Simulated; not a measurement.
# SiCl (quartet): SPW92, PBE, r2SCAN, PBE0, B3LYP, wB97M-V, B2PLYP over vertical spin and charge gaps, cc-pVTZ

Aim: run SiCl (quartet) with these functionals over vertical spin and charge gaps, and hold them against the top wave-function level at the same points.

The runs use an electronic-structure code, Gaussian basis; cc-pVTZ, all electrons in the functionals, frozen cores in the correlation of double hybrids and RPA.

The runs, in order: SPW92, PBE, r2SCAN, PBE0, B3LYP, wB97M-V, B2PLYP, at charge 0, quartet; charge 0, doublet; charge 0, sextet; charge 1, triplet; charge 1, quintet (not every functional at every point).

7 further runs of the same task are left out: 4 for a known fault of the program, 3 set aside as unsound or not needed.

### 1 The geometry

The geometry is a PBE0/def2-TZVP stationary point (not a proven minimum).

2 atoms, charge 0, spin multiplicity 4.

Atoms are counted from 1 here; the program's logs count them from 0.

Bond lengths: Si1–Cl2 2.058 Å.

Coordinates:

```xyz
2

Si    0.00000    0.00000    0.00000
Cl    0.00000    0.00000    2.05790
```

No dispersion term is added; wB97M-V holds VV10 nonlocal correlation. B3LYP takes the VWN-RPA correlation.

The geometry shown and the zero of energy belong to the point charge 0, quartet. The yardstick, UCCSDT(Q), and other wave-function levels (R restricted, U unrestricted, valence and pair active spaces) come from earlier runs.

### 2 SPW92, charge 0, quartet

in.yaml reads:

```yaml
crystal:
  periodic: [false, false, false]
  atoms:
    - {symbol: Si, position_ang: [0.000000, 0.000000, 0.000000]}
    - {symbol: Cl, position_ang: [0.000000, 0.000000, 2.057900]}
basis:
  gaussian: {orbitals: cc-pVTZ}
magnetization: {spin_polarized: true, initial_magnetization: 3}
hamiltonian: {xc: {name: SPW92}}
```

Started as:

```bash
> dft run in.yaml --threads 1 --pin off --events-out ev --progress --plain --max-ram 4096MiB --backend cpu
```

Standard output (excerpt; [...] marks lines left out):

```text
Functional definition: SPW92
  name "SPW92"
  cite "Dirac, Proc. Camb. Phil. Soc. 26, 376 (1930) doi:10.1017/S0305004100016108"
  cite "Slater, Phys. Rev. 81, 385 (1951) doi:10.1103/PhysRev.81.385"
  cite "Perdew & Wang, Phys. Rev. B 45, 13244 (1992) doi:10.1103/PhysRevB.45.13244"
[...]
548 factors; their error is unknown
[...]
mean field -20325.01393175 eV, -746.9304852027 hartree, gradient 1.1e-5 eV, S^2 3.750970; 3 other end points of the search recorded, 0 dependent functions left out
reference -20325.01395483 eV, -746.9304860508 hartree; 17, 14 occupied and 51, 54 virtual orbitals, 548 factors
Total energy: -20325.01395483 eV, -746.9304860508 hartree
```

It took 0.98 s on 1 thread of AMD EPYC 7R13, shared host; peak memory 0.26 GiB.

From the report: ⟨S²⟩ of the determinant 3.751 (pure quartet: 3.75).

### 3 SPW92, charge 0, sextet

Changes to in.yaml since step 2:

```diff
@@ -7,3 +7,3 @@
   gaussian: {orbitals: cc-pVTZ}
-magnetization: {spin_polarized: true, initial_magnetization: 3}
+magnetization: {spin_polarized: true, initial_magnetization: 5}
 hamiltonian: {xc: {name: SPW92}}
```

Same command.

Standard output (excerpt; [...] marks lines left out):

```text
Functional definition: SPW92
  name "SPW92"
  cite "Dirac, Proc. Camb. Phil. Soc. 26, 376 (1930) doi:10.1017/S0305004100016108"
  cite "Slater, Phys. Rev. 81, 385 (1951) doi:10.1103/PhysRev.81.385"
  cite "Perdew & Wang, Phys. Rev. B 45, 13244 (1992) doi:10.1103/PhysRevB.45.13244"
[...]
548 factors; their error is unknown
[...]
mean field -20317.16773540 eV, -746.6421428051 hartree, gradient 2.1e-5 eV, S^2 8.751427; 2 other end points of the search recorded, 0 dependent functions left out
reference -20317.16775616 eV, -746.6421435679 hartree; 18, 13 occupied and 50, 55 virtual orbitals, 548 factors
Total energy: -20317.16775616 eV, -746.6421435679 hartree
```

Wall time 0.94 s (1 thread of AMD EPYC 7R13, shared host); peak memory 0.26 GiB.

From the report: ⟨S²⟩ of the determinant 8.751 (pure sextet: 8.75).

From charge 0, quartet: +7.846 eV.

### 4 PBE, charge 0, quartet

in.yaml reads:

```yaml
crystal:
  periodic: [false, false, false]
  atoms:
    - {symbol: Si, position_ang: [0.000000, 0.000000, 0.000000]}
    - {symbol: Cl, position_ang: [0.000000, 0.000000, 2.057900]}
basis:
  gaussian: {orbitals: cc-pVTZ}
magnetization: {spin_polarized: true, initial_magnetization: 3}
hamiltonian: {xc: {name: PBE}}
output: {orbitals: {seedname: orbitals}}
```

The command is unchanged.

Standard output (excerpt; [...] marks lines left out):

```text
Functional definition: PBE
  name "PBE"
  cite "Perdew, Burke & Ernzerhof, Phys. Rev. Lett. 77, 3865 (1996) doi:10.1103/PhysRevLett.77.3865"
  parent pbe
[...]
548 factors; their error is unknown
[...]
mean field -20388.07085167 eV, -749.2477842683 hartree, gradient 6.2e-6 eV, S^2 3.751371; 3 other end points of the search recorded, 0 dependent functions left out
reference -20388.07087956 eV, -749.2477852929 hartree; 17, 14 occupied and 51, 54 virtual orbitals, 548 factors
Total energy: -20388.07087956 eV, -749.2477852929 hartree
```

Wall time 1.7 s (1 thread of AMD EPYC 7R13, shared host); peak memory 0.26 GiB.

From the report: ⟨S²⟩ of the determinant 3.751 (pure quartet: 3.75).

### 5 PBE, charge 0, doublet

Changes to in.yaml since step 4:

```diff
@@ -7,3 +7,3 @@
   gaussian: {orbitals: cc-pVTZ}
-magnetization: {spin_polarized: true, initial_magnetization: 3}
+magnetization: {spin_polarized: true, initial_magnetization: 1}
 hamiltonian: {xc: {name: PBE}}
```

Launched as before.

Standard output (excerpt; [...] marks lines left out):

```text
Functional definition: PBE
  name "PBE"
  cite "Perdew, Burke & Ernzerhof, Phys. Rev. Lett. 77, 3865 (1996) doi:10.1103/PhysRevLett.77.3865"
  parent pbe
[...]
548 factors; their error is unknown
[...]
mean field -20391.09805388 eV, -749.3590318975 hartree, gradient 1.5e-5 eV, S^2 0.755133; 1 other end points of the search recorded, 0 dependent functions left out
reference -20391.09808042 eV, -749.3590328729 hartree; 16, 15 occupied and 52, 53 virtual orbitals, 548 factors
Total energy: -20391.09808042 eV, -749.3590328729 hartree
```

Run time: 1.3 s. Hardware: 1 thread of AMD EPYC 7R13, shared host; peak memory 0.26 GiB.

From the report: ⟨S²⟩ of the determinant 0.755 (pure doublet: 0.75).

From charge 0, quartet: -3.027 eV.

### 6 PBE, charge 0, sextet

Changes to in.yaml since step 5:

```diff
@@ -7,3 +7,3 @@
   gaussian: {orbitals: cc-pVTZ}
-magnetization: {spin_polarized: true, initial_magnetization: 1}
+magnetization: {spin_polarized: true, initial_magnetization: 5}
 hamiltonian: {xc: {name: PBE}}
```

Same command.

Standard output (excerpt; [...] marks lines left out):

```text
Functional definition: PBE
  name "PBE"
  cite "Perdew, Burke & Ernzerhof, Phys. Rev. Lett. 77, 3865 (1996) doi:10.1103/PhysRevLett.77.3865"
  parent pbe
[...]
548 factors; their error is unknown
[...]
mean field -20380.41181698 eV, -748.9663199348 hartree, gradient 3.0e-5 eV, S^2 8.752941; 1 other end points of the search recorded, 0 dependent functions left out
reference -20380.41184429 eV, -748.9663209383 hartree; 18, 13 occupied and 50, 55 virtual orbitals, 548 factors
Total energy: -20380.41184429 eV, -748.9663209383 hartree
```

Wall time 1.3 s (1 thread of AMD EPYC 7R13, shared host); peak memory 0.26 GiB.

From the report: ⟨S²⟩ of the determinant 8.753 (pure sextet: 8.75).

From charge 0, quartet: +7.659 eV.

### 7 PBE, charge 1, triplet

Changes to in.yaml since step 6:

```diff
@@ -7,3 +7,4 @@
   gaussian: {orbitals: cc-pVTZ}
-magnetization: {spin_polarized: true, initial_magnetization: 5}
+total_charge: 1
+magnetization: {spin_polarized: true, initial_magnetization: 2}
 hamiltonian: {xc: {name: PBE}}
```

The command is unchanged.

Standard output (excerpt; [...] marks lines left out):

```text
Functional definition: PBE
  name "PBE"
  cite "Perdew, Burke & Ernzerhof, Phys. Rev. Lett. 77, 3865 (1996) doi:10.1103/PhysRevLett.77.3865"
  parent pbe
[...]
548 factors; their error is unknown
[...]
mean field -20380.04255811 eV, -748.9527499214 hartree, gradient 4.1e-5 eV, S^2 2.004644; 9 other end points of the search recorded, 0 dependent functions left out
reference -20380.04258672 eV, -748.9527509731 hartree; 16, 14 occupied and 52, 54 virtual orbitals, 548 factors
Total energy: -20380.04258672 eV, -748.9527509731 hartree
```

It took 4.3 s on 1 thread of AMD EPYC 7R13, shared host; peak memory 0.26 GiB.

From the report: ⟨S²⟩ of the determinant 2.005 (pure triplet: 2.00).

From charge 0, quartet: +8.028 eV.

### 8 PBE, charge 1, quintet

Changes to in.yaml since step 7:

```diff
@@ -8,3 +8,3 @@
 total_charge: 1
-magnetization: {spin_polarized: true, initial_magnetization: 2}
+magnetization: {spin_polarized: true, initial_magnetization: 4}
 hamiltonian: {xc: {name: PBE}}
```

The command is unchanged.

Standard output (excerpt; [...] marks lines left out):

```text
Functional definition: PBE
  name "PBE"
  cite "Perdew, Burke & Ernzerhof, Phys. Rev. Lett. 77, 3865 (1996) doi:10.1103/PhysRevLett.77.3865"
  parent pbe
[...]
548 factors; their error is unknown
[...]
mean field -20375.44956541 eV, -748.7839605532 hartree, gradient 3.7e-5 eV, S^2 6.003283; 1 other end points of the search recorded, 0 dependent functions left out
reference -20375.44959338 eV, -748.7839615809 hartree; 17, 13 occupied and 51, 55 virtual orbitals, 548 factors
Total energy: -20375.44959338 eV, -748.7839615809 hartree
```

Run time: 1.1 s. Hardware: 1 thread of AMD EPYC 7R13, shared host; peak memory 0.26 GiB.

From the report: ⟨S²⟩ of the determinant 6.003 (pure quintet: 6.00).

From charge 0, quartet: +12.621 eV.

### 9 r2SCAN, charge 0, quartet

in.yaml reads:

```yaml
crystal:
  periodic: [false, false, false]
  atoms:
    - {symbol: Si, position_ang: [0.000000, 0.000000, 0.000000]}
    - {symbol: Cl, position_ang: [0.000000, 0.000000, 2.057900]}
basis:
  gaussian: {orbitals: cc-pVTZ}
magnetization: {spin_polarized: true, initial_magnetization: 3}
hamiltonian: {xc: {name: r2SCAN}}
output: {forces: true}
```

Same command.

Standard output (excerpt; [...] marks lines left out):

```text
Functional definition: r2SCAN
  name "r2SCAN"
  cite "Furness, Kaplan, Ning, Perdew & Sun, J. Phys. Chem. Lett. 11, 8208 (2020) doi:10.1021/acs.jpclett.0c02405"
  cite "Furness, Kaplan, Ning, Perdew & Sun, J. Phys. Chem. Lett. 11, 9248 (2020) doi:10.1021/acs.jpclett.0c03077"
  parent r2scan
[...]
548 factors; their error is unknown
[...]
mean field -20395.84722990 eV, -749.5335608972 hartree, gradient 3.5e-5 eV, S^2 3.752984; 0 other end points of the search recorded, 0 dependent functions left out
[...]
reference -20395.84723902 eV, -749.5335612320 hartree; 17, 14 occupied and 51, 54 virtual orbitals, 548 factors
Total energy: -20395.84723902 eV, -749.5335612320 hartree
Atom 0 at     0.000000     0.000000     0.000000 Å, force    -0.000000     0.000000    -0.123443 eV/Å
Atom 1 at     0.000000     0.000000     2.057900 Å, force     0.000000    -0.000000     0.123443 eV/Å
Dipole moment:     0.000000     0.000000    -0.185353 e Å
```

It took 2.5 s on 1 thread of AMD EPYC 7R13, shared host; peak memory 0.26 GiB.

From the report: ⟨S²⟩ of the determinant 3.753 (pure quartet: 3.75).

### 10 r2SCAN, charge 0, doublet

Changes to in.yaml since step 9:

```diff
@@ -7,3 +7,3 @@
   gaussian: {orbitals: cc-pVTZ}
-magnetization: {spin_polarized: true, initial_magnetization: 3}
+magnetization: {spin_polarized: true, initial_magnetization: 1}
 hamiltonian: {xc: {name: r2SCAN}}
```

The command is unchanged.

Standard output (excerpt; [...] marks lines left out):

```text
Functional definition: r2SCAN
  name "r2SCAN"
  cite "Furness, Kaplan, Ning, Perdew & Sun, J. Phys. Chem. Lett. 11, 8208 (2020) doi:10.1021/acs.jpclett.0c02405"
  cite "Furness, Kaplan, Ning, Perdew & Sun, J. Phys. Chem. Lett. 11, 9248 (2020) doi:10.1021/acs.jpclett.0c03077"
  parent r2scan
[...]
548 factors; their error is unknown
[...]
mean field -20398.56982759 eV, -749.6336145166 hartree, gradient 4.1e-5 eV, S^2 0.760685; 1 other end points of the search recorded, 0 dependent functions left out
[...]
reference -20398.56983617 eV, -749.6336148320 hartree; 16, 15 occupied and 52, 53 virtual orbitals, 548 factors
Total energy: -20398.56983617 eV, -749.6336148320 hartree
Atom 0 at     0.000000     0.000000     0.000000 Å, force     0.000000     0.000000    -0.372520 eV/Å
Atom 1 at     0.000000     0.000000     2.057900 Å, force    -0.000000    -0.000000     0.372520 eV/Å
Dipole moment:     0.000000     0.000000    -0.125230 e Å
```

It took 3.3 s on 1 thread of AMD EPYC 7R13, shared host; peak memory 0.26 GiB.

From the report: ⟨S²⟩ of the determinant 0.761 (pure doublet: 0.75).

From charge 0, quartet: -2.723 eV.

### 11 r2SCAN, charge 0, sextet

Changes to in.yaml since step 10:

```diff
@@ -7,4 +7,3 @@
   gaussian: {orbitals: cc-pVTZ}
-magnetization: {spin_polarized: true, initial_magnetization: 1}
+magnetization: {spin_polarized: true, initial_magnetization: 5}
 hamiltonian: {xc: {name: r2SCAN}}
-output: {forces: true}
```

Same command.

Standard output (excerpt; [...] marks lines left out):

```text
Functional definition: r2SCAN
  name "r2SCAN"
  cite "Furness, Kaplan, Ning, Perdew & Sun, J. Phys. Chem. Lett. 11, 8208 (2020) doi:10.1021/acs.jpclett.0c02405"
  cite "Furness, Kaplan, Ning, Perdew & Sun, J. Phys. Chem. Lett. 11, 9248 (2020) doi:10.1021/acs.jpclett.0c03077"
  parent r2scan
[...]
548 factors; their error is unknown
[...]
mean field -20388.28255720 eV, -749.2555643029 hartree, gradient 4.0e-5 eV, S^2 8.756362; 1 other end points of the search recorded, 0 dependent functions left out
reference -20388.28256591 eV, -749.2555646230 hartree; 18, 13 occupied and 50, 55 virtual orbitals, 548 factors
Total energy: -20388.28256591 eV, -749.2555646230 hartree
```

Run time: 3.1 s. Hardware: 1 thread of AMD EPYC 7R13, shared host; peak memory 0.26 GiB.

From the report: ⟨S²⟩ of the determinant 8.756 (pure sextet: 8.75).

From charge 0, quartet: +7.565 eV.

### 12 r2SCAN, charge 1, triplet

Changes to in.yaml since step 11:

```diff
@@ -7,3 +7,4 @@
   gaussian: {orbitals: cc-pVTZ}
-magnetization: {spin_polarized: true, initial_magnetization: 5}
+total_charge: 1
+magnetization: {spin_polarized: true, initial_magnetization: 2}
 hamiltonian: {xc: {name: r2SCAN}}
```

Launched as before.

Standard output (excerpt; [...] marks lines left out):

```text
Functional definition: r2SCAN
  name "r2SCAN"
  cite "Furness, Kaplan, Ning, Perdew & Sun, J. Phys. Chem. Lett. 11, 8208 (2020) doi:10.1021/acs.jpclett.0c02405"
  cite "Furness, Kaplan, Ning, Perdew & Sun, J. Phys. Chem. Lett. 11, 9248 (2020) doi:10.1021/acs.jpclett.0c03077"
  parent r2scan
[...]
548 factors; their error is unknown
[...]
mean field -20387.56554072 eV, -749.2292144334 hartree, gradient 9.0e-5 eV, S^2 2.006911; 8 other end points of the search recorded, 0 dependent functions left out
reference -20387.56555065 eV, -749.2292147980 hartree; 16, 14 occupied and 52, 54 virtual orbitals, 548 factors
Total energy: -20387.56555065 eV, -749.2292147980 hartree
```

It took 9 s on 1 thread of AMD EPYC 7R13, shared host; peak memory 0.26 GiB.

From the report: ⟨S²⟩ of the determinant 2.007 (pure triplet: 2.00).

From charge 0, quartet: +8.282 eV.

### 13 r2SCAN, charge 1, quintet

Changes to in.yaml since step 12:

```diff
@@ -8,3 +8,3 @@
 total_charge: 1
-magnetization: {spin_polarized: true, initial_magnetization: 2}
+magnetization: {spin_polarized: true, initial_magnetization: 4}
 hamiltonian: {xc: {name: r2SCAN}}
```

The command is unchanged.

Standard output (excerpt; [...] marks lines left out):

```text
Functional definition: r2SCAN
  name "r2SCAN"
  cite "Furness, Kaplan, Ning, Perdew & Sun, J. Phys. Chem. Lett. 11, 8208 (2020) doi:10.1021/acs.jpclett.0c02405"
  cite "Furness, Kaplan, Ning, Perdew & Sun, J. Phys. Chem. Lett. 11, 9248 (2020) doi:10.1021/acs.jpclett.0c03077"
  parent r2scan
[...]
548 factors; their error is unknown
[...]
mean field -20383.29677306 eV, -749.0723401151 hartree, gradient 3.7e-5 eV, S^2 6.006754; 1 other end points of the search recorded, 0 dependent functions left out
reference -20383.29678266 eV, -749.0723404678 hartree; 17, 13 occupied and 51, 55 virtual orbitals, 548 factors
Total energy: -20383.29678266 eV, -749.0723404678 hartree
```

Run time: 3.1 s. Hardware: 1 thread of AMD EPYC 7R13, shared host; peak memory 0.26 GiB.

From the report: ⟨S²⟩ of the determinant 6.007 (pure quintet: 6.00).

From charge 0, quartet: +12.550 eV.

### 14 PBE0, charge 0, quartet

in.yaml reads:

```yaml
crystal:
  periodic: [false, false, false]
  atoms:
    - {symbol: Si, position_ang: [0.000000, 0.000000, 0.000000]}
    - {symbol: Cl, position_ang: [0.000000, 0.000000, 2.057900]}
basis:
  gaussian: {orbitals: cc-pVTZ}
magnetization: {spin_polarized: true, initial_magnetization: 3}
hamiltonian: {xc: {name: PBE0}}
output: {forces: true, orbitals: {seedname: orbitals}}
```

Launched as before.

Standard output (excerpt; [...] marks lines left out):

```text
Functional definition: PBE0
  name "PBE0"
  cite "Adamo & Barone, J. Chem. Phys. 110, 6158 (1999) doi:10.1063/1.478522"
  cite "Perdew, Burke & Ernzerhof, Phys. Rev. Lett. 77, 3865 (1996) doi:10.1103/PhysRevLett.77.3865"
  parent pbe
[...]
583 factors; their error is unknown
[...]
mean field -20389.84126859 eV, -749.3128458899 hartree, gradient 2.7e-5 eV, S^2 3.752080; 0 other end points of the search recorded, 0 dependent functions left out
[...]
reference -20389.84128952 eV, -749.3128466592 hartree; 17, 14 occupied and 51, 54 virtual orbitals, 583 factors
Total energy: -20389.84128952 eV, -749.3128466592 hartree
Atom 0 at     0.000000     0.000000     0.000000 Å, force     0.000000     0.000000    -0.172748 eV/Å
Atom 1 at     0.000000     0.000000     2.057900 Å, force    -0.000000    -0.000000     0.172748 eV/Å
Dipole moment:     0.000000     0.000000    -0.164816 e Å
```

It took 1.3 s on 1 thread of AMD EPYC 7R13, shared host; peak memory 0.26 GiB.

From the report: ⟨S²⟩ of the determinant 3.752 (pure quartet: 3.75).

### 15 PBE0, charge 0, doublet

Changes to in.yaml since step 14:

```diff
@@ -7,3 +7,3 @@
   gaussian: {orbitals: cc-pVTZ}
-magnetization: {spin_polarized: true, initial_magnetization: 3}
+magnetization: {spin_polarized: true, initial_magnetization: 1}
 hamiltonian: {xc: {name: PBE0}}
```

Same command.

Standard output (excerpt; [...] marks lines left out):

```text
Functional definition: PBE0
  name "PBE0"
  cite "Adamo & Barone, J. Chem. Phys. 110, 6158 (1999) doi:10.1063/1.478522"
  cite "Perdew, Burke & Ernzerhof, Phys. Rev. Lett. 77, 3865 (1996) doi:10.1103/PhysRevLett.77.3865"
  parent pbe
[...]
583 factors; their error is unknown
[...]
mean field -20392.78415351 eV, -749.4209949159 hartree, gradient 2.5e-5 eV, S^2 0.757456; 0 other end points of the search recorded, 0 dependent functions left out
[...]
reference -20392.78417341 eV, -749.4209956473 hartree; 16, 15 occupied and 52, 53 virtual orbitals, 583 factors
Total energy: -20392.78417341 eV, -749.4209956473 hartree
Atom 0 at     0.000000     0.000000     0.000000 Å, force     0.000000     0.000000    -0.322421 eV/Å
Atom 1 at     0.000000     0.000000     2.057900 Å, force    -0.000000    -0.000000     0.322421 eV/Å
Dipole moment:     0.000000     0.000000    -0.153112 e Å
```

Run time: 1.3 s. Hardware: 1 thread of AMD EPYC 7R13, shared host; peak memory 0.26 GiB.

From the report: ⟨S²⟩ of the determinant 0.757 (pure doublet: 0.75).

From charge 0, quartet: -2.943 eV.

### 16 PBE0, charge 0, sextet

in.yaml reads:

```yaml
crystal:
  periodic: [false, false, false]
  atoms:
    - {symbol: Si, position_ang: [0.000000, 0.000000, 0.000000]}
    - {symbol: Cl, position_ang: [0.000000, 0.000000, 2.057900]}
basis:
  gaussian: {orbitals: cc-pVTZ}
magnetization: {spin_polarized: true, initial_magnetization: 5}
hamiltonian: {xc: {name: PBE0}}
output: {orbitals: {seedname: orbitals}}
```

Same command.

Standard output (excerpt; [...] marks lines left out):

```text
Functional definition: PBE0
  name "PBE0"
  cite "Adamo & Barone, J. Chem. Phys. 110, 6158 (1999) doi:10.1063/1.478522"
  cite "Perdew, Burke & Ernzerhof, Phys. Rev. Lett. 77, 3865 (1996) doi:10.1103/PhysRevLett.77.3865"
  parent pbe
[...]
583 factors; their error is unknown
[...]
mean field -20382.24537905 eV, -749.0337020981 hartree, gradient 3.4e-5 eV, S^2 8.754285; 0 other end points of the search recorded, 0 dependent functions left out
reference -20382.24539999 eV, -749.0337028674 hartree; 18, 13 occupied and 50, 55 virtual orbitals, 583 factors
Total energy: -20382.24539999 eV, -749.0337028674 hartree
```

Run time: 1.1 s. Hardware: 1 thread of AMD EPYC 7R13, shared host; peak memory 0.26 GiB.

From the report: ⟨S²⟩ of the determinant 8.754 (pure sextet: 8.75).

From charge 0, quartet: +7.596 eV.

(Part 1 of 3 ends here.)
